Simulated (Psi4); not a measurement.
**CCSD/def2-TZVPP run of HNCO (isocyanic acid)**

What is the vertical singlet–triplet gap of HNCO (isocyanic acid) at CCSD/def2-TZVPP? 

Program for the calculation: Psi4 1.11.

**What is known from experiment.**

Double ionization of gaseous HNCO, studied in an effusive jet by photoelectron–photoelectron coincidence at a photon energy of 40.8 eV, sets in at 32.2 ± 0.2 eV and peaks at 32.8 ± 0.3 eV [1]. The peak is reported as the vertical energy, and is therefore the figure to set beside a calculation at the neutral geometry. With the help of a calculation, the band is assigned to the ³A″ ground state of HNCO²⁺, formed by removing one electron each from the 2a″ and 9a′ orbitals [1]. The vertical triple ionization energy is 65 ± 1 eV, derived from spectral onsets in multi-electron coincidence measurements involving C 1s hole and core–valence states [1].

Infrared bands of the monomer isolated in solid argon at 10 K lie at 3511.5 cm⁻¹ (N–H stretch, in a region containing a Fermi resonance doublet), 770.0 cm⁻¹ (HNC bend) and 573.5 cm⁻¹ (NCO bend) [4]. The antisymmetric NCO stretch is at 2259.0 cm⁻¹ [3][4]. For the N–H stretch, anharmonicity places the observed fundamental well below the harmonic frequency, and the argon matrix lowers it by roughly a further 30 cm⁻¹ from the gas-phase position.

A pure HNCO multilayer on gold at 17 K, examined by reflection–absorption infrared spectroscopy, absorbs at 2240 cm⁻¹ (N=C=O asymmetric stretch) and at 3231, 3362 and 3554 cm⁻¹, all three assigned to N–H stretching [2]. These bands belong to the molecular solid and not to the free molecule; hydrogen bonding probably accounts for the two lower N–H positions. The 3554 cm⁻¹ band lies above that of the argon-isolated monomer, which is unusual for a hydrogen-bonded N–H stretch and makes its assignment doubtful.

Sources

[1] "Double and triple ionization of isocyanic acid" (2019, arXiv:1908.11441)
[2] "Hydrogenation at low temperatures does not always lead to saturation: the case of HNCO" (2015, arXiv:1502.03282)
[3] "Structure and IR Spectroscopic Properties of HNCO Complexes with SO2 Isolated in Solid Argon" (2021, doi:10.3390/molecules26216441)
[4] "Experimental FTIR-MI and Theoretical Studies of Isocyanic Acid Aggregates" (2023, doi:10.3390/molecules28031430)

This is context; the session makes no direct comparison.

**1. The system as given**

HNCO: 4 atoms, total charge 0, spin state singlet. As SMILES, `N=C=O`. The coordinates come from a PBE0-D4/def2-TZVP relaxation.

Bond lengths: N1–C2 1.208 Å, C2–O3 1.161 Å, N1–H4 1.004 Å. Angles: N1–C2–O3 173.0°, C2–N1–H4 125.4°.

**2. A single-point energy at CCSD/def2-TZVPP**

Contents of job.json:

```json
{
 "schema_name": "qcschema_input",
 "schema_version": 1,
 "molecule": {
  "schema_name": "qcschema_molecule",
  "schema_version": 2,
  "symbols": ["N", "C", "O", "H"],
  "geometry": [0.95431169, -0.73850497, -0.79859826, -0.87362039, 0.30386796, 0.08768329, -2.76240165, 1.2192513, 0.724521, 2.68152137, -0.78461429, -0.01360603],
  "molecular_charge": 0,
  "molecular_multiplicity": 1,
  "fix_symmetry": "c1"
 },
 "driver": "energy",
 "model": {
  "method": "ccsd",
  "basis": "def2-TZVPP"
 },
 "keywords": {
  "puream": true,
  "e_convergence": 1e-09,
  "d_convergence": 1e-08,
  "scf_type": "pk",
  "num_frozen_docc": 3
 }
}
```

On the command line:

```console
$ psi4 --qcschema job.json -n 1 --memory 1600MB
```

stdout:

```text
[...]
  Running in c1 symmetry.
[...]
  Nuclear repulsion =   59.480594072200560
[...]
  Multiplicity = 1
[...]
  Nalpha       = 11
  Nbeta        = 11
[...]
    Number of basis functions: 107
[...]
   @RHF iter   1:  -167.75479735410434   -7.59827e-01   4.45096e-03 DIIS/ADIIS
[...]
   @RHF iter  12:  -167.83771493325912   -1.36424e-11   6.62350e-09 DIIS
[...]
    Orbital Energies [Eh]
    ---------------------
    Doubly Occupied:
       1A    -20.620865     2A    -15.590694     3A    -11.410816
       4A     -1.479048     5A     -1.265179     6A     -0.815399
       7A     -0.733103     8A     -0.660121     9A     -0.649181
      10A     -0.486048    11A     -0.453971
[...]
  @RHF Final Energy:  -167.83771493325912
   => Energetics <=
    Nuclear Repulsion Energy =             59.4805940722005602
    One-Electron Energy =                -346.3077668790032249
    Two-Electron Energy =                 118.9894578735435289
    Total Energy =                       -167.8377149332591216
[...]
 Multipole Moments:
 ------------------------------------------------------------------------------------
     Multipole            Electronic (a.u.)      Nuclear  (a.u.)        Total (a.u.)
 ------------------------------------------------------------------------------------
 L = 1.  Multiply by 2.5417464519 to convert [e a0] to [Debye]
 Dipole X            :         -0.9078895            1.7679693            0.8600799
 Dipole Y            :          0.4429644           -0.5238936           -0.0809292
 Dipole Z            :          0.3109306           -0.0203745            0.2905561
 Magnitude           :                                                    0.9114328
[...]
      * MP2 total energy                      = -168.412314955863991
[...]
      * CCSD total energy                     = -168.410161838114703
[...]
```

The result, in JSON:

```text
{
 "driver": "energy",
 "model": {
  "method": "ccsd",
  "basis": "def2-TZVPP"
 },
 "success": true,
 "return_result": -168.4101618381147,
 "properties": {
  "calcinfo_nbasis": 107,
  "calcinfo_nmo": 107,
  "calcinfo_nalpha": 11,
  "calcinfo_nbeta": 11,
  "calcinfo_natom": 4,
  "nuclear_repulsion_energy": 59.48059407220056,
  "return_energy": -168.4101618381147,
  "scf_one_electron_energy": -346.3077668790032,
  "scf_two_electron_energy": 118.98945787354353,
  "scf_dipole_moment": [0.8600798940845584, -0.08092919795360787, 0.29055611775337165],
  "scf_total_energy": -167.83771493325912,
  "scf_iterations": 12,
  "mp2_same_spin_correlation_energy": -0.1507755684845558,
  "mp2_opposite_spin_correlation_energy": -0.423824454120765,
  "mp2_singles_energy": -1.1358732678126272e-25,
  "mp2_doubles_energy": -0.5746000226053208,
  "mp2_correlation_energy": -0.5746000226053208,
  "mp2_total_energy": -168.412314955864,
  "ccsd_same_spin_correlation_energy": -0.13071470541882202,
  "ccsd_opposite_spin_correlation_energy": -0.44173219943720987,
  "ccsd_singles_energy": 0.0,
  "ccsd_doubles_energy": -0.5724469048560319,
  "ccsd_correlation_energy": -0.5724469048560321,
  "ccsd_total_energy": -168.4101618381147,
  "ccsd_iterations": 17
 }
}
```

Run time: 23 s. Hardware: 1 thread of Intel Xeon 6975P-C (Granite Rapids), shared host; peak memory 1.5 GiB.

**3. The triplet at the same level**

Contents of run_ase.py:

```python
import numpy as np
from ase.calculators.psi4 import Psi4
from ase import Atoms

a = Atoms(['N', 'C', 'O', 'H'], positions=[
    [0.505000, -0.390800, -0.422600],
    [-0.462300, 0.160800, 0.046400],
    [-1.461800, 0.645200, 0.383400],
    [1.419000, -0.415200, -0.007200],
])
calc = Psi4(atoms=a, method='ccsd', basis='def2-TZVPP', memory='1600MB', num_threads=1, charge=0, multiplicity=3, label='psi4-calc', reference='uhf')
calc.psi4.set_options({'puream': True, 'e_convergence': 1e-09, 'd_convergence': 1e-08, 'scf_type': 'pk', 'num_frozen_docc': 3, 'maxiter': 200})
a.calc = calc

print(f'energy: {a.get_potential_energy():.6f} eV')
```

On the command line:

```console
$ python run_ase.py
```

psi4-calc.dat:

```text
[...]
  Running in c1 symmetry.
[...]
  Nuclear repulsion =   59.480594069378860
[...]
  Multiplicity = 3
[...]
  Nalpha       = 12
  Nbeta        = 10
[...]
    Number of basis functions: 107
[...]
   @UHF iter   1:  -167.56432099514447   -5.69351e-01   3.12556e-03 ADIIS/DIIS
[...]
   @UHF iter  21:  -167.63285638761417   -5.62750e-12   9.88474e-09 DIIS
[...]
   @S^2 Observed:                2.110826264E+00
[...]
    Orbital Energies [Eh]
    ---------------------
    Alpha Occupied:
       1A    -20.643446     2A    -15.655228     3A    -11.303967
       4A     -1.501956     5A     -1.321654     6A     -0.862273
       7A     -0.758026     8A     -0.714348     9A     -0.700292
      10A     -0.584917    11A     -0.569018    12A     -0.220559
    Alpha Virtual:
      13A      0.115048    14A      0.198135    15A      0.205768
      16A      0.276949    17A      0.320746    18A      0.331420
      19A      0.441842    20A      0.481074    21A      0.492279
      22A      0.540666    23A      0.558222    24A      0.618463
      25A      0.665412    26A      0.702929    27A      0.729630
[...]
  @UHF Final Energy:  -167.63285638761417
   => Energetics <=
    Nuclear Repulsion Energy =             59.4805940693788600
    One-Electron Energy =                -346.0949189797477175
    Two-Electron Energy =                 118.9814685227546676
    Total Energy =                       -167.6328563876141970
  UHF NO Occupations:
  HONO-2 :   10  A 1.9518462
  HONO-1 :   11  A 1.0000000
[...]
 Multipole Moments:
 ------------------------------------------------------------------------------------
     Multipole            Electronic (a.u.)      Nuclear  (a.u.)        Total (a.u.)
 ------------------------------------------------------------------------------------
 L = 1.  Multiply by 2.5417464519 to convert [e a0] to [Debye]
 Dipole X            :         -0.9586816            1.7679693            0.8092878
 Dipole Y            :          0.3353895           -0.5238936           -0.1885041
 Dipole Z            :          0.0996824           -0.0203745            0.0793079
 Magnitude           :                                                    0.8347276
[...]
      * MP2 total energy                      = -168.149681432694649
[...]
      * CCSD total energy                     = -168.174211548640614
```

Standard output:

```text
energy: -4576.253390 eV
```

Run time: 1.7 min. Hardware: 1 thread of Intel Xeon 6975P-C (Granite Rapids), shared host; peak memory 1.6 GiB.

**4. Outcome**

At CCSD/def2-TZVPP, 3 core orbitals frozen:

| quantity | value |
| --- | --- |
| singlet: total energy | -168.41016 Eh |
| singlet: HOMO energy (Hartree–Fock orbitals) | -12.35 eV |
| singlet: LUMO energy (Hartree–Fock orbitals) | 3.32 eV |
| singlet: HOMO–LUMO gap (Hartree–Fock orbitals) | 15.67 eV |
| singlet: correlation energy (3 core orbitals frozen) | -572.4 mEh |
| singlet: T1 diagnostic | 0.018 |
| triplet: total energy | -168.17421 Eh |
| triplet: HOMO energy (Hartree–Fock orbitals) (highest over α and β) | -6.00 eV |
| triplet: LUMO energy (Hartree–Fock orbitals) (lowest over α and β) | -0.37 eV |
| triplet: correlation energy (3 core orbitals frozen) | -541.4 mEh |
| triplet: ⟨S²⟩ of the reference determinant | 2.111 |
| triplet: T1 diagnostic | 0.039 |
| vertical energy of the triplet above the singlet | 6.421 eV |

What this shows: At this shape the triplet lies 6.42 eV (619 kJ/mol) above the singlet. ⟨S²⟩ (triplet) is 2.11 where a pure triplet has 2.00: the reference is spin-contaminated.
